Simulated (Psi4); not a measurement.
**A workflow on NO2 (SMILES [O]N=O), part 1 of 2**

We compute a geometry optimisation (UTPSS/def2-SVP), then vibrational wavenumbers, then a single-point energy (UCCSD(T)/cc-pVTZ) of NO2. 

Program for the calculation: Psi4 1.11.

**Experimental background.**

NIST CCCBDB quotes, for the gas: dipole moment 0.32 D.

The runs below are set against these values where they give the same quantity.

### Step 1. The structure to begin with

NO2: 3 atoms, total charge 0, spin state doublet. As SMILES, `[O]N=O`. Geometry: relaxed at PBE0-D4/def2-TZVP. The run starts from this shape.

Bond lengths: O1–N2 1.183 Å, N2–O3 1.183 Å. Angles: O1–N2–O3 134.8°.

### Step 2. A structure relaxation at UTPSS/def2-SVP (density fitting) (run 1)

Input file calc.inp:

```
memory 1600 mb

molecule m {
  0 2
  O      0.209760    -1.082190     0.000620
  N     -0.265470    -0.009110    -0.145890
  O      0.055690     1.091300     0.145270
}

set reference uks
set geom_maxiter 60

result, w = optimize('tpss/def2-SVP', return_wfn=True)
```

Started as:

```bash
$ psi4 -n 1 calc.inp calc.out
```

calc.out:

```text
Psi4 1.11 release

gradient() will perform analytic gradient computation.

   => Loading Basis Set <=

    Name: DEF2-SVP
    Role: ORBITAL
    Keyword: BASIS

         ---------------------------------------------------------
                                   SCF
                              UKS Reference
                        1 Threads,   1525 MiB Core
         ---------------------------------------------------------

  ==> Geometry <==

    Molecular point group: cs
    Full point group: Cs

    Geometry (in Angstrom), charge = 0, multiplicity = 2:

       Center              X                  Y                   Z               Mass
    ------------   -----------------  -----------------  -----------------  -----------------
         O            0.171293286341    -1.087194269059     0.000000000000    15.994914619570
         N           -0.316027428179    -0.009545003017     0.000000000000    14.003074004430
         O            0.105379366779     1.095550636492     0.000000000000    15.994914619570

  Running in cs symmetry.

  Rotational constants: A =      8.37623  B =      0.44202  C =      0.41986 [cm^-1]
  Rotational constants: A = 251113.09708  B =  13251.45142  C =  12587.21347 [MHz]
  Nuclear repulsion =   65.620562169471711

  Charge       = 0
  Multiplicity = 2
  Electrons    = 23
  Nalpha       = 12
  Nbeta        = 11

  ==> Algorithm <==

  SCF Algorithm Type is DF.
  DIIS enabled.
  MOM disabled.
  Fractional occupation disabled.
  Guess Type is SAD.
  Energy threshold   = 1.00e-08
  Density threshold  = 1.00e-08
  Integral threshold = 1.00e-12

  ==> Primary Basis <==

  Basis Set: DEF2-SVP
    Blend: DEF2-SVP
    Number of shells: 18
    Number of basis functions: 42
    Number of Cartesian functions: 45
    Spherical Harmonics?: true
    Max angular momentum: 2

  ==> DFT Potential <==

   => LibXC <=

    Version 7.1.2

   => Composite Functional: TPSS <=

    TPSS Meta-GGA XC Functional

    Deriv               =              1
    GGA                 =           TRUE
    Meta                =           TRUE

    Exchange Hybrid     =          FALSE
    MP2 Hybrid          =          FALSE

   => Exchange Functionals <=

    1.0000   XC_MGGA_X_TPSS

   => Correlation Functionals <=

    1.0000   XC_MGGA_C_TPSS

   => LibXC Density Thresholds  <==

    XC_MGGA_C_TPSS:  1.00E-15
    XC_MGGA_X_TPSS:  1.00E-15

   => Molecular Quadrature <=

    Radial Scheme          =       TREUTLER
    Pruning Scheme         =           NONE
    Nuclear Scheme         =       TREUTLER

    Blocking Scheme        =         OCTREE
    BS radius alpha        =              1
    Pruning alpha          =              1
    Radial Points          =             75
    Spherical Points       =            302
    Total Points           =          63437
    Total Blocks           =            545
    Max Points             =            254
    Max Functions          =             41
    Weights Tolerance      =       1.00E-15

   => Loading Basis Set <=

    Name: (DEF2-SVP AUX)
    Role: JKFIT
    Keyword: DF_BASIS_SCF

  ==> Integral Setup <==

  DFHelper Memory: AOs need 0.004 GiB; user supplied 0.939 GiB.
  SCF_SUBTYPE=INCORE selected. In-core MEM_DF algorithm will be used.
  Using in-core AOs.

  ==> MemDFJK: Density-Fitted J/K Matrices <==

    J tasked:                   Yes
    K tasked:                    No
    wK tasked:                   No
    Memory [MiB]:               961
    Algorithm:                 Core
    Schwarz Cutoff:           1E-12
    Mask sparsity (%):       0.1134
    Fitting Condition:        1E-10

   => Auxiliary Basis Set <=

  Basis Set: (DEF2-SVP AUX)
    Blend: DEF2-UNIVERSAL-JKFIT
    Number of shells: 75
    Number of basis functions: 231
    Number of Cartesian functions: 279
    Spherical Harmonics?: true
    Max angular momentum: 4

  Cached 100.0% of DFT collocation blocks in 0.179 [GiB].

  Minimum eigenvalue in the overlap matrix is 8.6999991446E-03.
  Reciprocal condition number of the overlap matrix is 2.4025801535E-03.
    Using symmetric orthogonalization.

  ==> Pre-Iterations <==

  SCF Guess: Superposition of Atomic Densities via on-the-fly atomic UHF (no occupation information).

   -------------------------
    Irrep   Nso     Nmo
   -------------------------
     A'        30      30
     A"        12      12
   -------------------------
    Total      42      42
   -------------------------

  ==> Iterations <==

                           Total Energy        Delta E     RMS |[F,P]|

   @DF-UKS iter SAD:  -204.85863616021140   -2.04859e+02   0.00000e+00
   @DF-UKS iter   1:  -204.88204478048340   -2.34086e-02   1.45225e-02 DIIS/ADIIS
   @DF-UKS iter   2:  -204.68914764064144    1.92897e-01   2.68186e-02 DIIS/ADIIS
   @DF-UKS iter   3:  -204.95422220114347   -2.65075e-01   3.48492e-03 DIIS/ADIIS
   @DF-UKS iter   4:  -204.95976054533918   -5.53834e-03   5.55493e-04 DIIS/ADIIS
   @DF-UKS iter   5:  -204.95988805510279   -1.27510e-04   7.11715e-05 DIIS
   @DF-UKS iter   6:  -204.95988971046057   -1.65536e-06   2.57839e-05 DIIS
   @DF-UKS iter   7:  -204.95988874079956    9.69661e-07   5.40382e-05 DIIS
   @DF-UKS iter   8:  -204.95988999862536   -1.25783e-06   2.56350e-06 DIIS
   @DF-UKS iter   9:  -204.95989000135555   -2.73019e-09   1.27442e-07 DIIS
   @DF-UKS iter  10:  -204.95989000137462   -1.90710e-11   3.17808e-08 DIIS
   @DF-UKS iter  11:  -204.95989000137604   -1.42109e-12   8.38844e-09 DIIS
  Energy and wave function converged.

  ==> Post-Iterations <==

[... 5 lines left out ...]
   @Spin Contamination Metric:   1.971690053E-03
[... 2 lines left out ...]
   @S   Expected:                5.000000000E-01
[... 43 lines left out ...]
  @DF-UKS Final Energy:  -204.95989000137604
[... 5 lines left out ...]
    Two-Electron Energy =                 163.3179549486063991
[... 2 lines left out ...]
    VV10 Nonlocal Energy =                  0.0000000000000000
[... 25 lines left out ...]
 Dipole Y            :         -0.0029433            0.0000679           -0.0028754
[... 112 lines left out ...]
	                                 ==> Convergence Check <==
[... 8 lines left out ...]
	  Convergence Criteria     1.00e-06 *    3.00e-04 *             o    1.20e-03 *             o~
[... 117 lines left out ...]
   @DF-UKS iter   0:  -204.92327140362053   -2.04923e+02   2.85247e-03
[... 2 lines left out ...]
   @DF-UKS iter   3:  -204.96127599848487   -1.95126e-03   2.95795e-04 DIIS/ADIIS
[... 2 lines left out ...]
   @DF-UKS iter   6:  -204.96130812477006    1.06247e-07   1.71149e-05 DIIS
[... 2 lines left out ...]
   @DF-UKS iter   9:  -204.96130825250705   -2.44711e-11   3.42929e-08 DIIS
[... 10 lines left out ...]
   @Spin Contamination Metric:   2.097994691E-03
[... 2 lines left out ...]
   @S   Expected:                5.000000000E-01
[... 9 lines left out ...]
  @DF-UKS Final Energy:  -204.96130825250856
[... 5 lines left out ...]
    Two-Electron Energy =                 162.3916959405085265
[... 2 lines left out ...]
    VV10 Nonlocal Energy =                  0.0000000000000000
[... 25 lines left out ...]
 Dipole Y            :         -0.0027792            0.0000687           -0.0027106
[... 81 lines left out ...]
	                                 ==> Convergence Check <==
[... 8 lines left out ...]
	  Convergence Criteria     1.00e-06 *    3.00e-04 *             o    1.20e-03 *             o
[... 85 lines left out ...]
   @DF-UKS iter   0:  -204.95230106367842   -2.04952e+02   9.95864e-04
[... 2 lines left out ...]
   @DF-UKS iter   3:  -204.96137569598500   -7.47124e-06   1.21276e-04 DIIS/ADIIS
[... 2 lines left out ...]
   @DF-UKS iter   6:  -204.96138131434631    3.03901e-08   9.48688e-06 DIIS
[... 2 lines left out ...]
   @DF-UKS iter   9:  -204.96138135361969   -8.35598e-12   1.97674e-08 DIIS
[... 10 lines left out ...]
   @Spin Contamination Metric:   2.140295501E-03
[... 2 lines left out ...]
   @S   Expected:                5.000000000E-01
[... 9 lines left out ...]
  @DF-UKS Final Energy:  -204.96138135362020
[... 5 lines left out ...]
    Two-Electron Energy =                 162.2386592933605698
[... 2 lines left out ...]
    VV10 Nonlocal Energy =                  0.0000000000000000
[... 25 lines left out ...]
 Dipole Y            :         -0.0029702            0.0000705           -0.0028997
[... 81 lines left out ...]
	                                 ==> Convergence Check <==
[... 8 lines left out ...]
	  Convergence Criteria     1.00e-06 *    3.00e-04 *             o    1.20e-03 *             o
[... 85 lines left out ...]
   @DF-UKS iter   0:  -204.96112657347587   -2.04961e+02   2.59093e-04
[... 2 lines left out ...]
   @DF-UKS iter   3:  -204.96138735363030   -7.01591e-06   7.42606e-06 DIIS
[... 2 lines left out ...]
   @DF-UKS iter   6:  -204.96138737406318   -4.62279e-10   7.48365e-07 DIIS
[... 2 lines left out ...]
   @DF-UKS iter   9:  -204.96138737431053   -2.84217e-14   2.91407e-09 DIIS
[... 10 lines left out ...]
   @S^2 Expected:                7.500000000E-01
[... 2 lines left out ...]
   @S   Observed:                5.000000000E-01
[... 13 lines left out ...]
       3App   -0.119938    11Ap     0.173716    12Ap     0.357453
      13Ap     0.457330     4App    0.631416    14Ap     0.634481
      15Ap     0.641561    16Ap     0.814784    17Ap     0.831332
[... 6 lines of this table left out ...]
      12App    3.276621    29Ap     3.521727    30Ap     3.691668

    Beta Occupied:

       1Ap   -18.987314     2Ap   -18.987312     3Ap   -14.324260
       4Ap    -1.170815     5Ap    -1.029528     6Ap    -0.577325
       1App   -0.503913     7Ap    -0.492256     8Ap    -0.477210
       2App   -0.329957     9Ap    -0.299725

    Beta Virtual:

      10Ap    -0.168754     3App   -0.105376    11Ap     0.188073
      12Ap     0.380552    13Ap     0.474013     4App    0.641377
      14Ap     0.648304    15Ap     0.666274    16Ap     0.822470
[... 6 lines of this table left out ...]
      28Ap     3.224314    12App    3.291740    29Ap     3.540077
      30Ap     3.714509

    Final Occupation by Irrep:
             Ap   App
    DOCC [     9,    2 ]
    SOCC [     1,    0 ]
    NA   [    10,    2 ]
    NB   [     9,    2 ]

  @DF-UKS Final Energy:  -204.96138737431053

   => Energetics <=

    Nuclear Repulsion Energy =             64.4702437387237524
    One-Electron Energy =                -407.6740387315142584
    Two-Electron Energy =                 162.2125355861862772
    DFT Exchange-Correlation Energy =     -23.9701279677063077
    Empirical Dispersion Energy =           0.0000000000000000
    VV10 Nonlocal Energy =                  0.0000000000000000
    Total Energy =                       -204.9613873743105330

  UHF NO Occupations:
  HONO-2 :    8 Ap 1.9996215
  HONO-1 :    9 Ap 1.9995505
  HONO-0 :   10 Ap 1.0000000
  LUNO+0 :   11 Ap 0.0004495
  LUNO+1 :   12 Ap 0.0003785
  LUNO+2 :    3App 0.0001248
  LUNO+3 :   13 Ap 0.0000603

Computation Completed

Properties will be evaluated at   0.000000,   0.000000,   0.000000 [a0]

Properties computed using the SCF density matrix

 Multipole Moments:

 ------------------------------------------------------------------------------------
     Multipole            Electronic (a.u.)      Nuclear  (a.u.)        Total (a.u.)
 ------------------------------------------------------------------------------------

 L = 1.  Multiply by 2.5417464519 to convert [e a0] to [Debye]
 Dipole X            :         -0.0959574            0.0023187           -0.0936388
 Dipole Y            :         -0.0028983            0.0000700           -0.0028282
 Dipole Z            :          0.0000000            0.0000000            0.0000000
 Magnitude           :                                                    0.0936815

 ------------------------------------------------------------------------------------

	total time  =          4 seconds =       0.07 minutes

         ------------------------------------------------------------
                                   SCF GRAD
         ------------------------------------------------------------

  ==> Geometry <==

    Molecular point group: cs
    Full point group: Cs

    Geometry (in Angstrom), charge = 0, multiplicity = 2:

       Center              X                  Y                   Z               Mass
    ------------   -----------------  -----------------  -----------------  -----------------
         O            0.176215479610    -1.104591833163     0.000000000000    15.994914619570
         N           -0.326062116266    -0.009846542855     0.000000000000    14.003074004430
         O            0.109242245718     1.113212189793     0.000000000000    15.994914619570

  Nuclear repulsion =   64.470243738723752

   => Molecular Quadrature <=

    Radial Scheme          =       TREUTLER
    Pruning Scheme         =           NONE
    Nuclear Scheme         =       TREUTLER

    Blocking Scheme        =         OCTREE
    BS radius alpha        =              1
    Pruning alpha          =              1
    Radial Points          =             75
    Spherical Points       =            302
    Total Points           =          63455
    Total Blocks           =            545
    Max Points             =            255
    Max Functions          =             41
    Weights Tolerance      =       1.00E-15

  -Total Gradient:
     Atom            X                  Y                   Z
    ------   -----------------  -----------------  -----------------
       1       -0.000063709119    -0.000039916869     0.000000000000
       2        0.000076966592     0.000002005170     0.000000000000
       3       -0.000065872539     0.000036322915     0.000000000000

	total time  =          0 seconds =       0.00 minutes

    			-----------------------------------------

    			 OPTKING 3.0: for geometry optimizations

    			        with contributions from

    			-----------------------------------------

	                            ===> Fragment 1 <==

	 Z (Atomic Numbers)          Masses                          Geom
	       8.000000            15.994915          0.33299900 -2.08737605  0.00000000
	       7.000000            14.003074         -0.61616810 -0.01860727  0.00000000
	       8.000000            15.994915          0.20643793  2.10366616  0.00000000

	 - Coordinate -           - BOHR/RAD -       - ANG/DEG -
	 R(1,2)           =         2.276120           1.204471
	 R(2,3)           =         2.276121           1.204471
	 B(1,2,3)         =         2.341662         134.167345

	        --- Internal Coordinate Step in ANG or DEG, aJ/ANG or AJ/DEG ---
	-------------------------------------------------------------------------------
	           Coordinate      Previous         Force          Change          New
	           ----------      --------        ------          ------        ------
	               R(1,2)       1.20447       -0.00014        0.00000       1.20447
	               R(2,3)       1.20447       -0.00014        0.00000       1.20447
	             B(1,2,3)     134.16734       -0.00001       -0.02062     134.14673
	-------------------------------------------------------------------------------

	                                 ==> Convergence Check <==

	Measures of convergence in internal coordinates in au.

	Criteria marked as inactive (o), active & met (*), and active & unmet ( ).

	----------------------------------------------------------------------------------------------
	   Step    Total Energy     Delta E     Max Force     RMS Force      Max Disp      RMS Disp
	----------------------------------------------------------------------------------------------
	  Convergence Criteria     1.00e-06 *    3.00e-04 *             o    1.20e-03 *             o
	----------------------------------------------------------------------------------------------
	     4    -204.96138737   -6.02e-06      1.33e-04 *    7.79e-05 o    3.60e-04 *    2.08e-04 o  ~
	----------------------------------------------------------------------------------------------

Next Geometry in Ang
	Fragment 1 (Ang)

	    O   0.1762798317  -1.1045077218   0.0000000000
	    N  -0.3261957573  -0.0098505241   0.0000000000
	    O   0.1093115346   1.1131320596   0.0000000000

    Final optimized geometry and variables:
    Molecular point group: cs
    Full point group: Cs

    Geometry (in Angstrom), charge = 0, multiplicity = 2:

    O            0.176215479610    -1.104591833163     0.000000000000
    N           -0.326062116266    -0.009846542855     0.000000000000
    O            0.109242245718     1.113212189793     0.000000000000

    Psi4 run time: 0:00:18.64

[set-up sections that repeat, and orbital energies of the middle runs, are left out above]
```

On the terminal:

```text
Optimizer: Optimization complete!
```

It took 20 s on 1 thread of INTEL XEON PLATINUM 8581C at 2.10GHz (Emerald Rapids), shared host; peak memory 0.41 GiB.

Steps, from the record of the run:

| step | energy from the first frame kept (eV) | largest force (eV/Å) |
| --- | --- | --- |
| 0 | 0.0000 | 1.9357 |
| 1 | -0.0386 | 0.4205 |
| 2 | -0.0406 | 0.0691 |
| 3 | -0.0407 | 0.0040 |

After the run. Bond lengths: O1–N2 1.204 Å, N2–O3 1.204 Å. Angles: O1–N2–O3 134.2°.

(Continued in part 2 of 2.)
